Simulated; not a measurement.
**B₂H+ (triplet): correlated methods under varied settings**

What do other methods and options give for B₂H+ (triplet) at this geometry, and how long do they take?

Method: the settings change from run to run; program: unnamed code, Gaussian basis.

25 further runs of the same task are left out: 4 for a known fault of the program, 9 that didn't finish, 12 set aside as unsound or not needed.

**1. The system**

The geometry is a PBE0/def2-TZVP stationary point (not a proven minimum) of the parent state, kept for this charge and spin.

3 atoms, charge 1, spin multiplicity 3.

Atoms are counted from 1 here; the program's logs count them from 0.

Bond lengths: B1–B2 1.523 Å, B1–H3 1.177 Å. Angles: B2–B1–H3 180.0°.

**2. CCSD(T) on ROHF/6-31G**

The input, in.yaml:

```yaml
crystal:
  periodic: [false, false, false]
  atoms:
    - {symbol: B, position_ang: [0.000000, 0.000000, 0.115089]}
    - {symbol: B, position_ang: [0.000000, 0.000000, -1.407623]}
    - {symbol: H, position_ang: [0.000000, 0.000000, 1.292533]}
basis:
  gaussian: {orbitals: 6-31G}
total_charge: 1
magnetization: {spin_polarized: false, initial_magnetization: 2}
correlation: {method: ccsd_t, electrons: outside_noble_gas}
accuracy: high
output: {forces: true}
```

Run with:

```bash
$ dft run in.yaml --threads 1 --pin off --events-out ev --progress --plain --max-ram 2393MiB
```

What it wrote, shortened:

```text
Functional definition: HF
  name "HF"
  cite "Fock, Z. Phys. 61, 126 (1930) doi:10.1007/BF01340294"
  parent pbe
[...]
454 factors; integrals over basis functions are off by at most 3.3e-9 eV
[...]
mean field -1345.87765794 eV, -49.4600916605 hartree, gradient 2.0e-8 eV, S^2 2.000000; 3 other end points of the search recorded, 0 dependent functions left out
[...]
determinant -1345.87765794 eV, -49.4600916605 hartree, with singles and doubles -1347.73900734 eV, -49.5284949894 hartree
determinant -1343.87680576 eV, -49.3865616992 hartree, with singles and doubles -1346.21946336 eV, -49.4726527783 hartree
2 core orbitals not correlated: weight in the atoms' cores, before any rotation towards them, 1.000 or more for the frozen orbitals, at most 0.000 for the correlated occupied ones
reference -1345.87765794 eV, -49.4600916605 hartree; 4, 2 occupied and 14, 16 virtual orbitals, 454 factors
second order -1.31442563 eV of doubles, -0.00560753 eV of singles
cycle   1  -1.86133995 eV  change    9.5e-6 eV  update   3.2e-4
[...]
cycle  18  -1.86136200 eV  change   2.8e-10 eV  update  3.7e-10
perturbative correction -0.03369402 eV, -0.0012382323 hartree
[...]
Total energy: -1347.77271396 eV, -49.5297336848 hartree
Atom 0 at     0.000000     0.000000     0.115089 Å, force     0.000000    -0.000000     4.050285 eV/Å
Atom 1 at     0.000000     0.000000    -1.407623 Å, force    -0.000000     0.000000    -4.205372 eV/Å
Atom 2 at     0.000000     0.000000     1.292533 Å, force     0.000000     0.000000     0.155087 eV/Å
Dipole moment:     0.000000    -0.000000     0.008346 e Å
```

Run time: 0.6 s. Hardware: 1 thread of Arm Neoverse V2, shared host.

From the report: correlation -1.8951 eV; T1 0.018; largest double amplitude 0.07.

**3. BCCD/6-31G**

Edit in.yaml of step 2 so:

```diff
@@ -10,4 +10,4 @@
 magnetization: {spin_polarized: false, initial_magnetization: 2}
-correlation: {method: ccsd_t, electrons: outside_noble_gas}
-accuracy: high
-output: {forces: true}
+hamiltonian: {xc: {name: PBE0}}
+correlation: {method: bccd, electrons: all}
+scf: {lower_state_search: full}
```

Same command.

What it wrote, shortened:

```text
Functional definition: PBE0
  name "PBE0"
  cite "Adamo & Barone, J. Chem. Phys. 110, 6158 (1999) doi:10.1063/1.478522"
  cite "Perdew, Burke & Ernzerhof, Phys. Rev. Lett. 77, 3865 (1996) doi:10.1103/PhysRevLett.77.3865"
  parent pbe
[...]
284 factors; integrals over basis functions are off by at most 2.3e-4 eV
[...]
mean field -1351.22417657 eV, -49.6565725963 hartree, gradient 1.8e-6 eV, S^2 2.000000; 11 other end points of the search recorded, 0 dependent functions left out
[...]
reference -1345.76461947 eV, -49.4559375733 hartree; 6, 4 occupied and 14, 16 virtual orbitals, 284 factors
second order -1.44050600 eV of doubles, -0.08745783 eV of singles
cycle   1  -1.86334482 eV  change   -3.4e-1 eV  update   4.7e-2
[...]
cycle  10  -2.03544899 eV  change   -3.5e-6 eV  update   3.6e-6
Total energy: -1347.80006846 eV, -49.5307389442 hartree
```

Wall time 1.6 s (1 thread of Arm Neoverse V2, shared host).

From the report: correlation -2.0354 eV; largest double amplitude 0.07.

**4. CCSDT(Q) on ROHF/cc-pVDZ**

The input, in.yaml:

```yaml
crystal:
  periodic: [false, false, false]
  atoms:
    - {symbol: B, position_ang: [0.000000, 0.000000, 0.115089]}
    - {symbol: B, position_ang: [0.000000, 0.000000, -1.407623]}
    - {symbol: H, position_ang: [0.000000, 0.000000, 1.292533]}
basis:
  gaussian: {orbitals: cc-pVDZ}
total_charge: 1
magnetization: {spin_polarized: false, initial_magnetization: 2}
correlation: {method: ccsdt_q, electrons: outside_noble_gas}
scf: {lower_state_search: off}
```

Launched as before.

What it wrote, shortened:

```text
Functional definition: HF
  name "HF"
  cite "Fock, Z. Phys. 61, 126 (1930) doi:10.1007/BF01340294"
  parent pbe
[...]
564 factors; integrals over basis functions are off by at most 1.5e-7 eV
[...]
mean field -1346.31422797 eV, -49.4761353135 hartree, gradient 2.4e-6 eV, S^2 2.000000; 0 other end points of the search recorded, 0 dependent functions left out
2 core orbitals not correlated: weight in the atoms' cores, before any rotation towards them, 1.000 or more for the frozen orbitals, at most 0.000 for the correlated occupied ones
reference -1346.31422797 eV, -49.4761353135 hartree; 4, 2 occupied and 27, 29 virtual orbitals, 564 factors
second order -2.07001818 eV of doubles, -0.02868889 eV of singles
cycle   1  -2.56574874 eV  change   -4.7e-1 eV  update   5.7e-2
[...]
cycle  15  -2.86769651 eV  change    3.9e-7 eV  update   6.4e-7
perturbative correction -0.00201376 eV, -0.0000740043 hartree
Total energy: -1349.18393824 eV, -49.5815952206 hartree
Checks for a lower state left out: stability, starts, cluster_reference, orbital_swaps, neighbouring_geometries, increment
```

Run time: 2.6 s. Hardware: 1 thread of Arm Neoverse V2, shared host.

From the report: correlation -2.8697 eV; T1 0.022; largest double amplitude 0.07.

**5. CASCI(4,3)/cc-pVDZ**

Edit in.yaml of step 4 so:

```diff
@@ -10,3 +10,3 @@
 magnetization: {spin_polarized: false, initial_magnetization: 2}
-correlation: {method: ccsdt_q, electrons: outside_noble_gas}
-scf: {lower_state_search: off}
+correlation: {active_space: {window: {electrons: 4, orbitals: 3}, fixed_orbitals: true, states: [{multiplicity: 3, weights: [0.5, 1]}], root: 0}}
+accuracy: high
```

Launched as before.

What it wrote:

```text
Functional definition: HF
  name "HF"
  cite "Fock, Z. Phys. 61, 126 (1930) doi:10.1007/BF01340294"
  parent pbe
  exchange = exact_x
  correlation = 0
629 factors; integrals over basis functions are off by at most 2.8e-9 eV
mean field evaluation 1: about -1344.9770 eV, gradient 9.6e0 eV
mean field evaluation 2: about -1344.9778 eV, gradient 9.6e0 eV
mean field evaluation 4: about -1346.2846 eV, gradient 1.0e0 eV
mean field evaluation 8: about -1346.3142 eV, gradient 2.6e-3 eV
mean field evaluation 16: about -1346.3168 eV, gradient 2.3e-3 eV
mean field -1346.31422798 eV, -49.4761353138 hartree, gradient 1.1e-8 eV, S^2 2.000000; 2 other end points of the search recorded, 0 dependent functions left out
reference -1346.31422798 eV, -49.4761353138 hartree; 6, 4 occupied and 27, 29 virtual orbitals, 629 factors
state -1346.31422798 eV, -49.4761353138 hartree
state -1337.08901582 eV, -49.1371150199 hartree
Total energy: -1346.31422798 eV, -49.4761353138 hartree
```

Run time: 0.21 s. Hardware: 1 thread of Arm Neoverse V2, shared host.

From the report: 4 determinants; active occupations (of the averaged states) 1.67, 1.33, 1.00. With so small a space the active step adds no correlation: the energy is the mean field's.

**6. BCCD on UHF/STO-3G**

The input, in.yaml:

```yaml
crystal:
  periodic: [false, false, false]
  atoms:
    - {symbol: B, position_ang: [0.000000, 0.000000, 0.115089]}
    - {symbol: B, position_ang: [0.000000, 0.000000, -1.407623]}
    - {symbol: H, position_ang: [0.000000, 0.000000, 1.292533]}
basis:
  gaussian: {orbitals: STO-3G}
total_charge: 1
magnetization: {spin_polarized: true, initial_magnetization: 2}
correlation: {method: bccd, electrons: outside_noble_gas}
```

Launched as before.

What it wrote, shortened:

```text
Functional definition: HF
  name "HF"
  cite "Fock, Z. Phys. 61, 126 (1930) doi:10.1007/BF01340294"
  parent pbe
[...]
137 factors; integrals over basis functions are off by at most 2.4e-4 eV
[...]
mean field -1329.82826418 eV, -48.8702873186 hartree, gradient 1.3e-6 eV, S^2 2.001243; 4 other end points of the search recorded, 0 dependent functions left out
determinant -1329.82826418 eV, -48.8702873186 hartree, with singles and doubles -1331.38666428 eV, -48.9275574660 hartree
determinant -1327.80363931 eV, -48.7958837271 hartree, with singles and doubles -1329.72827337 eV, -48.8666127243 hartree
2 core orbitals not correlated: weight in the atoms' cores, before any rotation towards them, 1.000 or more for the frozen orbitals, at most 0.000 for the correlated occupied ones
reference -1329.82826418 eV, -48.8702873186 hartree; 4, 2 occupied and 5, 7 virtual orbitals, 137 factors
second order -1.02311402 eV of doubles, -0.00000000 eV of singles
cycle   1  -1.55947893 eV  change   -1.1e-3 eV  update   1.7e-3
[...]
cycle   8  -1.55919544 eV  change   -7.7e-7 eV  update   1.6e-6
Total energy: -1331.38745962 eV, -48.9275866942 hartree
```

It took 0.21 s on 1 thread of Arm Neoverse V2, shared host.

From the report: ⟨S²⟩ of the determinant 2.001 (pure triplet: 2.00); correlation -1.5592 eV; largest double amplitude 0.08.

**7. CISDTQ/STO-3G**

Edit in.yaml of step 6 so:

```diff
@@ -9,3 +9,5 @@
 total_charge: 1
-magnetization: {spin_polarized: true, initial_magnetization: 2}
-correlation: {method: bccd, electrons: outside_noble_gas}
+magnetization: {spin_polarized: false, initial_magnetization: 2}
+correlation: {active_space: {ras: {orbitals: [4, 2, 5], electrons: 10, max_holes: 4, max_particles: 4}, fixed_orbitals: true}}
+accuracy: high
+output: {forces: true}
```

The command is unchanged.

What it wrote, shortened:

```text
Functional definition: HF
  name "HF"
  cite "Fock, Z. Phys. 61, 126 (1930) doi:10.1007/BF01340294"
  parent pbe
[...]
169 factors; integrals over basis functions are off by at most 2.4e-8 eV
[...]
mean field -1329.81914828 eV, -48.8699523156 hartree, gradient 2.2e-8 eV, S^2 2.000000; 5 other end points of the search recorded, 0 dependent functions left out
reference -1329.81914828 eV, -48.8699523156 hartree; 6, 4 occupied and 5, 7 virtual orbitals, 169 factors
state -1331.44245985 eV, -48.9296079152 hartree
[...]
Total energy: -1331.44245985 eV, -48.9296079152 hartree
Atom 0 at     0.000000     0.000000     0.115089 Å, force     0.000000     0.000000     3.373999 eV/Å
Atom 1 at     0.000000     0.000000    -1.407623 Å, force     0.000000     0.000000    -3.847417 eV/Å
Atom 2 at     0.000000     0.000000     1.292533 Å, force    -0.000000    -0.000000     0.473418 eV/Å
Dipole moment:     0.000000     0.000000    -0.098203 e Å
```

Wall time 0.79 s (1 thread of Arm Neoverse V2, shared host).

From the report: 20,580 determinants.

**8. CASCI(6,6)/cc-pVDZ**

The input, in.yaml:

```yaml
crystal:
  periodic: [false, false, false]
  atoms:
    - {symbol: B, position_ang: [0.000000, 0.000000, 0.115089]}
    - {symbol: B, position_ang: [0.000000, 0.000000, -1.407623]}
    - {symbol: H, position_ang: [0.000000, 0.000000, 1.292533]}
basis:
  gaussian: {orbitals: cc-pVDZ, point_charges: [{charge: 1.00, position_ang: [4.411, -0.454, 0.494]}]}
total_charge: 1
magnetization: {spin_polarized: false, initial_magnetization: 2}
hamiltonian: {pseudopotentials: {relativity: scalar}}
correlation: {active_space: {window: {electrons: 6, orbitals: 6}, fixed_orbitals: true}}
```

The command is unchanged.

What it wrote:

```text
Functional definition: HF
  name "HF"
  cite "Fock, Z. Phys. 61, 126 (1930) doi:10.1007/BF01340294"
  parent pbe
  exchange = exact_x
  correlation = 0
308 factors; integrals over basis functions are off by at most 1.3e-3 eV
mean field evaluation 1: about -1342.2927 eV, gradient 9.8e0 eV
mean field evaluation 2: about -1342.2934 eV, gradient 9.8e0 eV
mean field evaluation 4: about -1343.6019 eV, gradient 1.0e0 eV
mean field evaluation 8: about -1343.6301 eV, gradient 3.9e-3 eV
mean field evaluation 16: about -1343.6249 eV, gradient 3.2e-1 eV
mean field evaluation 32: about -1343.5244 eV, gradient 1.6e-1 eV
mean field -1343.63009428 eV, -49.3774952198 hartree, gradient 2.3e-6 eV, S^2 2.000000; 5 other end points of the search recorded, 0 dependent functions left out
reference -1343.63009428 eV, -49.3774952198 hartree; 6, 4 occupied and 27, 29 virtual orbitals, 308 factors
state -1343.88755149 eV, -49.3869565975 hartree
Total energy: -1343.88755149 eV, -49.3869565975 hartree
Relativity: scalar
```

It took 0.18 s on 1 thread of Arm Neoverse V2, shared host.

From the report: 400 determinants; active occupations 2.00, 1.99, 1.00, 1.00, 0.01, 0.01.

**9. CASSCF(2,4)/cc-pVDZ**

The input, in.yaml:

```yaml
crystal:
  periodic: [false, false, false]
  atoms:
    - {symbol: B, position_ang: [0.000000, 0.000000, 0.115089]}
    - {symbol: B, position_ang: [0.000000, 0.000000, -1.407623]}
    - {symbol: H, position_ang: [0.000000, 0.000000, 1.292533]}
basis:
  gaussian: {orbitals: cc-pVDZ}
total_charge: 1
magnetization: {spin_polarized: false, initial_magnetization: 2}
correlation: {active_space: {window: {electrons: 2, orbitals: 4}, states: [{multiplicity: 3, weights: [0.5, 1, 1, 1]}], root: 3}}
output: {forces: true}
```

Launched as before.

What it wrote, shortened:

```text
Functional definition: HF
  name "HF"
  cite "Fock, Z. Phys. 61, 126 (1930) doi:10.1007/BF01340294"
  parent pbe
[...]
564 factors; integrals over basis functions are off by at most 1.5e-7 eV
[...]
mean field -1346.31422797 eV, -49.4761353135 hartree, gradient 2.4e-6 eV, S^2 2.000000; 2 other end points of the search recorded, 0 dependent functions left out
reference -1346.31422797 eV, -49.4761353135 hartree; 6, 4 occupied and 27, 29 virtual orbitals, 564 factors
state -1346.25064409 eV, -49.4737986488 hartree
state -1346.22332025 eV, -49.4727945163 hartree
state -1344.09032930 eV, -49.3944085445 hartree
state -1340.03681571 eV, -49.2454446677 hartree
[...]
Total energy: -1340.03681571 eV, -49.2454446677 hartree
Atom 0 at     0.000000     0.000000     0.115089 Å, force     0.000000     0.000000    11.856274 eV/Å
Atom 1 at     0.000000     0.000000    -1.407623 Å, force    -0.000000    -0.000000   -11.576548 eV/Å
Atom 2 at     0.000000     0.000000     1.292533 Å, force    -0.000000    -0.000000    -0.279726 eV/Å
Dipole moment:     0.000000     0.000000    -0.138100 e Å
```

Wall time 0.36 s (1 thread of Arm Neoverse V2, shared host).

From the report: 16 determinants; active occupations (of the averaged states) 0.71, 0.57, 0.44, 0.27.

**10. CCSD/def2-SVPD**

The input, in.yaml:

```yaml
crystal:
  periodic: [false, false, false]
  atoms:
    - {symbol: B, position_ang: [0.000000, 0.000000, 0.115089]}
    - {symbol: B, position_ang: [0.000000, 0.000000, -1.407623]}
    - {symbol: H, position_ang: [0.000000, 0.000000, 1.292533]}
basis:
  gaussian: {orbitals: def2-SVPD}
total_charge: 1
magnetization: {spin_polarized: false, initial_magnetization: 2}
hamiltonian: {xc: {name: PBE0}}
correlation: {method: ccsd, electrons: all}
accuracy: high
scf: {lower_state_search: light}
```

Launched as before.

What it wrote, shortened:

```text
Functional definition: PBE0
  name "PBE0"
  cite "Adamo & Barone, J. Chem. Phys. 110, 6158 (1999) doi:10.1063/1.478522"
  cite "Perdew, Burke & Ernzerhof, Phys. Rev. Lett. 77, 3865 (1996) doi:10.1103/PhysRevLett.77.3865"
  parent pbe
[...]
884 factors; integrals over basis functions are off by at most 3.3e-9 eV
[...]
mean field -1350.27072627 eV, -49.6215339442 hartree, gradient 8.7e-8 eV, S^2 2.000000; 6 other end points of the search recorded, 0 dependent functions left out
[...]
reference -1344.91529714 eV, -49.4247255535 hartree; 6, 4 occupied and 42, 44 virtual orbitals, 884 factors
second order -2.39873125 eV of doubles, -0.12455150 eV of singles
cycle   1  -2.96492140 eV  change   -4.4e-1 eV  update   4.8e-2
[...]
cycle  22  -3.14041565 eV  change   3.9e-10 eV  update   1.2e-9
Total energy: -1348.05571279 eV, -49.5401337000 hartree
```

Wall time 4.6 s (1 thread of Arm Neoverse V2, shared host).

From the report: correlation -3.1404 eV; T1 0.012; largest double amplitude 0.07. The orbitals are Kohn-Sham ones, so correlation energy and T1 don't compare with those on Hartree-Fock orbitals.

**11. All runs side by side**

Where basis and cores are those of an earlier FCI/cc-pVDZ run (-1349.1846 eV), and the state is the same kind, the miss against it is given.

```
                                                     level         correlated  functions  energy (eV)  from FCI (meV)    time
                                     CCSD(T) on ROHF/6-31G  outside noble gas         20   -1347.7727                   0.6 s
                             BCCD/6-31G (on PBE0 orbitals)                all         20   -1347.8001                   1.6 s
                                  CCSDT(Q) on ROHF/cc-pVDZ  outside noble gas         33   -1349.1839             0.7   2.6 s
            CASCI(4,3)/cc-pVDZ (lowest root of an average)                            33   -1346.3142                  0.21 s
                                        BCCD on UHF/STO-3G  outside noble gas         11   -1331.3875                  0.21 s
                                             CISDTQ/STO-3G                all         11   -1331.4425                  0.79 s
CASCI(6,6)/cc-pVDZ (beside a point charge, relativity set)                            33   -1343.8876                  0.18 s
        CASSCF(2,4)/cc-pVDZ (excited root 3 of an average)                            33   -1340.0368                  0.36 s
                         CCSD/def2-SVPD (on PBE0 orbitals)                all         48   -1348.0557                   4.6 s
```

**12. What came out**

| quantity | value |
| --- | --- |
| runs | 9 |
| quickest | CASCI(6,6)/cc-pVDZ (beside a point charge, relativity set), 0.18 s |
| slowest | CCSD/def2-SVPD (on PBE0 orbitals), 4.6 s |

Total energies in different bases, with other cores or another treatment of relativity can't be set against each other. CCSD/def2-SVPD (on PBE0 orbitals) took 25 times as long as CASCI(6,6)/cc-pVDZ (beside a point charge, relativity set); the jobs differ in more than the method.
